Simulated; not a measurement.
CsI, first-principles data

CsI:
```cif
data_CsI
_chemical_formula_sum 'Cs1 I1'
_space_group_name_H-M_alt 'Pm-3m'
_space_group_IT_number 221
_space_group_name_Hall '-P 4 2 3'
_cell_length_a 4.40138
_cell_length_b 4.40138
_cell_length_c 4.40138
_cell_angle_alpha 90.000
_cell_angle_beta 90.000
_cell_angle_gamma 90.000
loop_
_atom_site_label
_atom_site_type_symbol
_atom_site_symmetry_multiplicity
_atom_site_Wyckoff_symbol
_atom_site_fract_x
_atom_site_fract_y
_atom_site_fract_z
_atom_site_occupancy
Cs1 Cs 1 a 0.00000 0.00000 0.00000 1
I1 I 1 b 0.50000 0.50000 0.50000 1
```

Space group Pm-3m (No. 221), CsCl type; conventional cell a = b = c = 4.401 Å, α = β = γ = 90.00°.

Method: plane-wave PAW LDA. The cell and atoms are relaxed at this level. Other levels are named where they apply.

### Cell and energy

Volume per atom: 42.63 Å³
Density: 5.06 g/cm³
Formation energy from the elements (no fitted shifts): -1587 meV/atom

### Electronic structure

* **Band gap**: 3.80 eV (indirect)
* **Valence-band maximum**: at M
* **Conduction-band minimum**: at Γ
* **Smallest direct gap on the standard path**: 3.86 eV
* **Electron effective mass, band 1 of 2 at the edge**: 1.2 along [100], 0.67 along [110], 0.46 along [111] (mₑ)
* **Electron effective mass, band 2 of 2 at the edge**: 0.29 along [100], 0.35 along [110], 0.46 along [111] (mₑ)
* **Hole effective mass**: 0.32, 2.2, 2.2 mₑ (principal values)

### Mechanics

* **Bulk modulus (Birch–Murnaghan fit)**: 17.0 GPa
* **Pressure derivative B′**: 5.2

Measured values beside these (the calculation is for a static lattice, so differences also hold thermal and zero-point effects unless the basis says static lattice):

| quantity | measured | LDA | basis and source |
|---|---|---|---|
| gap (eV) | 6.20 | 3.80 (no spin–orbit coupling) | temperature not stated; as given in arXiv:cond-mat/9809176 |
| ΔH_f (eV/atom) | -1.80 | -1.59 | room temperature; 298 K; as given in Amanda Wang, Ryan Kingsbury, Matthew McDermott et al., Scientific Reports (2021), doi:10.1038/s41598-021-94550-5 |

Symmetry was held in the LDA relaxation. The references are the lowest solids computed at this level, not always the standard phases. Spin–orbit coupling is left out wherever it is not named.

Potentials: the later of the program's two PAW sets.
